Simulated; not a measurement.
# BSiP+ (doublet): correlated methods under varied settings, part 2 of 2

Gaussian basis; the settings change from run to run.

**6. CCSD(T) on UHF/6-31++G****

Contents of in.yaml:

```yaml
crystal:
  periodic: [false, false, false]
  atoms:
    - {symbol: B, position_ang: [0.000000, 0.000000, 1.909700]}
    - {symbol: Si, position_ang: [0.000000, 0.000000, 0.048400]}
    - {symbol: P, position_ang: [0.000000, 0.000000, -1.958100]}
basis:
  gaussian: {orbitals: "6-31++G**"}
total_charge: 1
magnetization: {spin_polarized: true, initial_magnetization: 1}
correlation: {method: ccsd_t, electrons: outside_noble_gas}
output: {forces: true}
```

Command:

```console
> dft run in.yaml --threads 1 --pin off --events-out ev --progress --plain --max-ram 2393MiB
```

The log of the run:

```text
Functional definition: HF
  name "HF"
  cite "Fock, Z. Phys. 61, 126 (1930) doi:10.1007/BF01340294"
  parent pbe
  exchange = exact_x
  correlation = 0
550 factors; integrals over basis functions are off by at most 1.3e-3 eV
mean field evaluation 1: about -17786.8669 eV, gradient 1.8e1 eV
mean field evaluation 2: about -17786.9101 eV, gradient 1.8e1 eV
mean field evaluation 4: about -17790.4280 eV, gradient 4.0e0 eV
mean field evaluation 8: about -17791.0081 eV, gradient 6.9e-1 eV
mean field evaluation 16: about -17792.8079 eV, gradient 2.4e-1 eV
mean field evaluation 32: about -17792.8048 eV, gradient 3.8e-1 eV
mean field evaluation 64: about -17791.0398 eV, gradient 6.3e-1 eV
mean field evaluation 96: about -17784.0672 eV, gradient 1.7e1 eV
mean field evaluation 128: about -17790.7637 eV, gradient 1.1e0 eV
mean field evaluation 160: about -17792.0813 eV, gradient 8.7e-5 eV
mean field evaluation 192: about -17791.6575 eV, gradient 4.0e-1 eV
mean field evaluation 224: about -17792.8141 eV, gradient 6.2e-2 eV
mean field evaluation 256: about -17791.8799 eV, gradient 2.8e0 eV
mean field evaluation 288: about -17788.7768 eV, gradient 1.1e1 eV
mean field evaluation 320: about -17789.4155 eV, gradient 1.4e0 eV
mean field evaluation 352: about -17791.6327 eV, gradient 3.1e-1 eV
mean field evaluation 384: about -17787.5970 eV, gradient 1.2e1 eV
mean field evaluation 416: about -17791.5624 eV, gradient 5.7e-1 eV
mean field evaluation 448: about -17790.7901 eV, gradient 6.8e-1 eV
mean field evaluation 480: about -17791.8964 eV, gradient 2.0e0 eV
mean field evaluation 512: about -17790.6438 eV, gradient 1.7e-1 eV
mean field evaluation 544: about -17790.9956 eV, gradient 2.7e-3 eV
mean field evaluation 576: about -17791.6727 eV, gradient 7.1e-1 eV
mean field evaluation 608: about -17792.0813 eV, gradient 2.6e-4 eV
mean field evaluation 640: about -17791.1157 eV, gradient 1.9e0 eV
mean field evaluation 672: about -17791.6342 eV, gradient 5.8e-4 eV
mean field evaluation 704: about -17791.8701 eV, gradient 6.4e-1 eV
mean field evaluation 736: about -17791.8622 eV, gradient 1.4e0 eV
mean field evaluation 768: about -17790.8104 eV, gradient 5.9e-1 eV
mean field evaluation 800: about -17791.3364 eV, gradient 1.2e-1 eV
mean field evaluation 832: about -17789.1878 eV, gradient 5.2e0 eV
mean field evaluation 864: about -17790.5328 eV, gradient 4.5e-1 eV
mean field evaluation 896: about -17790.6806 eV, gradient 2.1e-3 eV
mean field evaluation 928: about -17789.8967 eV, gradient 1.9e-1 eV
mean field evaluation 960: about -17790.8240 eV, gradient 3.4e-3 eV
mean field evaluation 992: about -17788.6245 eV, gradient 1.4e-2 eV
mean field evaluation 1024: about -17790.7004 eV, gradient 4.8e-1 eV
mean field evaluation 1056: about -17790.2684 eV, gradient 2.2e-3 eV
mean field evaluation 1088: about -17789.2801 eV, gradient 1.1e0 eV
mean field evaluation 1120: about -17791.0125 eV, gradient 1.0e-1 eV
mean field evaluation 1152: about -17789.0890 eV, gradient 2.4e-3 eV
mean field evaluation 1184: about -17787.9215 eV, gradient 3.0e-3 eV
mean field evaluation 1216: about -17790.3497 eV, gradient 2.3e0 eV
mean field evaluation 1248: about -17790.4537 eV, gradient 6.8e-2 eV
mean field evaluation 1280: about -17790.2781 eV, gradient 6.8e0 eV
mean field evaluation 1312: about -17791.6328 eV, gradient 9.9e-2 eV
mean field evaluation 1344: about -17791.6342 eV, gradient 9.8e-4 eV
mean field evaluation 1376: about -17790.5435 eV, gradient 3.8e-2 eV
mean field evaluation 1408: about -17790.8230 eV, gradient 8.5e-1 eV
mean field evaluation 1440: about -17789.4601 eV, gradient 3.8e-3 eV
mean field evaluation 1472: about -17790.8176 eV, gradient 1.8e-1 eV
mean field evaluation 1504: about -17790.8240 eV, gradient 1.5e-2 eV
mean field evaluation 1536: about -17789.7228 eV, gradient 1.1e1 eV
mean field evaluation 1568: about -17787.9209 eV, gradient 6.5e-2 eV
mean field evaluation 1600: about -17787.9215 eV, gradient 1.2e-3 eV
mean field evaluation 1632: about -17791.4626 eV, gradient 1.4e0 eV
mean field evaluation 1664: about -17790.2869 eV, gradient 2.4e0 eV
mean field evaluation 1696: about -17791.4586 eV, gradient 4.6e-1 eV
mean field evaluation 1728: about -17784.8796 eV, gradient 1.6e1 eV
mean field evaluation 1760: about -17790.5352 eV, gradient 2.5e-1 eV
mean field evaluation 1792: about -17791.6349 eV, gradient 1.1e-1 eV
mean field evaluation 1824: about -17791.1568 eV, gradient 4.0e-2 eV
mean field evaluation 1856: about -17790.4543 eV, gradient 7.8e-3 eV
mean field evaluation 1888: about -17789.5418 eV, gradient 5.6e0 eV
mean field evaluation 1920: about -17790.8240 eV, gradient 7.8e-3 eV
mean field evaluation 1952: about -17791.8645 eV, gradient 1.4e0 eV
mean field evaluation 1984: about -17789.4834 eV, gradient 1.8e-1 eV
mean field evaluation 2016: about -17788.8558 eV, gradient 9.5e0 eV
mean field evaluation 2048: about -17789.7657 eV, gradient 6.2e0 eV
mean field evaluation 2080: about -17792.2715 eV, gradient 1.9e-6 eV
mean field evaluation 2112: about -17792.0538 eV, gradient 8.6e-4 eV
mean field -17792.81439273 eV, -653.8738685300 hartree, gradient 1.6e-6 eV, S^2 2.344856; 33 other end points of the search recorded, 0 dependent functions left out
determinant -17792.81439273 eV, -653.8738685300 hartree, with singles and doubles -17798.74610399 eV, -654.0918548981 hartree
determinant -17792.27149248 eV, -653.8539173139 hartree, with singles and doubles -17798.42170186 eV, -654.0799333397 hartree
determinant -17792.08129388 eV, -653.8469276441 hartree, with singles and doubles -17798.50453897 eV, -654.0829775476 hartree
determinant -17791.63424718 eV, -653.8304989809 hartree, with singles and doubles -17797.52497971 eV, -654.0469794085 hartree
determinant -17791.55410025 eV, -653.8275536356 hartree, with singles and doubles -17797.54822536 eV, -654.0478336704 hartree
determinant -17791.53926005 eV, -653.8270082684 hartree, with singles and doubles -17798.45431525 eV, -654.0811318599 hartree
determinant -17791.33777126 eV, -653.8196036918 hartree, with singles and doubles -17797.45463463 eV, -654.0443942746 hartree
determinant -17791.15720390 eV, -653.8129679640 hartree, with singles and doubles -17797.57400676 eV, -654.0487811194 hartree
determinant -17790.99560720 eV, -653.8070293948 hartree, with singles and doubles -17797.19336987 eV, -654.0347929718 hartree
determinant -17790.82398523 eV, -653.8007224034 hartree, with singles and doubles -17797.11330474 eV, -654.0318506324 hartree
determinant -17790.68061930 eV, -653.7954538028 hartree, with singles and doubles -17796.99219023 eV, -654.0273997564 hartree
determinant -17790.64636276 eV, -653.7941948982 hartree, with singles and doubles -17797.60247226 eV, -654.0498272075 hartree
determinant -17790.54362352 eV, -653.7904193009 hartree, with singles and doubles -17796.09393997 eV, -653.9943896681 hartree
determinant -17790.45433471 eV, -653.7871379975 hartree, with singles and doubles -17797.71352990 eV, -654.0539085002 hartree
determinant -17790.26841613 eV, -653.7803056156 hartree, with singles and doubles -17796.38706999 eV, -654.0051619976 hartree
determinant -17789.89690735 eV, -653.7666529199 hartree, with singles and doubles -17796.89878716 eV, -654.0239672570 hartree
determinant -17789.46014253 eV, -653.7506021087 hartree, with singles and doubles -17795.80349262 eV, -653.9837159250 hartree
determinant -17792.81439273 eV, -653.8738685300 hartree, with singles and doubles -17798.80541183 eV, -654.0940344211 hartree
determinant -17792.27149248 eV, -653.8539173139 hartree, with singles and doubles -17798.53668697 eV, -654.0841589648 hartree
determinant -17792.08129388 eV, -653.8469276441 hartree, with singles and doubles -17798.66079440 eV, -654.0887198288 hartree
determinant -17791.53926005 eV, -653.8270082684 hartree, with singles and doubles -17798.57125686 eV, -654.0854293846 hartree
determinant -17792.05379436 eV, -653.8459170557 hartree, with singles and doubles -17798.60723164 eV, -654.0867514334 hartree
determinant -17791.01499682 eV, -653.8077419500 hartree, with singles and doubles -17798.58760980 eV, -654.0860303442 hartree
determinant -17791.01499599 eV, -653.8077419194 hartree, with singles and doubles -17798.58765912 eV, -654.0860321566 hartree
11 core orbitals not correlated: weight in the atoms' cores, before any rotation towards them, 1.000 or more for the frozen orbitals, at most 0.000 for the correlated occupied ones
reference -17792.81439273 eV, -653.8738685300 hartree; 6, 5 occupied and 48, 49 virtual orbitals, 550 factors
second order -4.67922069 eV of doubles, -0.00000000 eV of singles
cycle   1  -5.99101962 eV  change   -5.2e-7 eV  update   3.9e-6
cycle   2  -5.99101889 eV  change    7.3e-7 eV  update   2.8e-6
cycle   3  -5.99101808 eV  change    8.0e-7 eV  update   1.5e-6
cycle   4  -5.99101700 eV  change    1.1e-6 eV  update   7.4e-7
cycle   5  -5.99101608 eV  change    9.2e-7 eV  update   4.5e-7
cycle   6  -5.99101516 eV  change    9.2e-7 eV  update   3.3e-7
cycle   7  -5.99101457 eV  change    5.9e-7 eV  update   2.1e-7
perturbative correction -0.42740184 eV, -0.0157067280 hartree
the calculation of the forces begins
Total energy: -17799.23280914 eV, -654.1097409826 hartree
Atom 0 at     0.000000     0.000000     1.909700 Å, force    -0.000000    -0.000000     0.992896 eV/Å
Atom 1 at     0.000000     0.000000     0.048400 Å, force     0.000000     0.000000     0.253592 eV/Å
Atom 2 at     0.000000     0.000000    -1.958100 Å, force     0.000000    -0.000000    -1.246488 eV/Å
Dipole moment:    -0.000000     0.000000     0.634352 e Å
```

It took 51 s on 1 thread of Arm Neoverse V1, shared host; peak memory 0.25 GiB.

From the report: ⟨S²⟩ of the determinant 2.345 (pure doublet: 0.75); correlation -6.4184 eV; T1 0.075; largest double amplitude 0.11. The determinant of CCSD(T) (⟨S²⟩ 2.34) is far from a pure spin state, so its energy mixes those of several spin states; high orders of coupled cluster remove much of that, low ones don't.

**7. The runs in one table**

 † marks a result that the program doubts.

```
                                                      level         correlated  functions  energy (eV)    time
CCSD/def2-SVP (beside a point charge, on r2SCAN orbitals) †  outside noble gas         50  -17798.2436    23 s
                                           HF (ROHF)/STO-3G                            23  -17590.0067  0.45 s
                                         MP2 on UHF/cc-pVDZ  outside noble gas         50  -17798.7136   4.7 s
                                        CASSCF(3,4)/cc-pVDZ                            50  -17793.3019   9.5 s
                                   CCSD(T) on UHF/6-31++G**  outside noble gas         65  -17799.2328    51 s
```

**8. What came out**

This closing draws on all 2 parts.

```
quantity                           value
    runs                               5
quickest        HF (ROHF)/STO-3G, 0.45 s
 slowest  CCSD(T) on UHF/6-31++G**, 51 s
```

What this shows: Total energies in different bases, with other cores or another treatment of relativity can't be set against each other. CCSD(T) on UHF/6-31++G** took 113 times as long as HF (ROHF)/STO-3G; the jobs differ in more than the method.
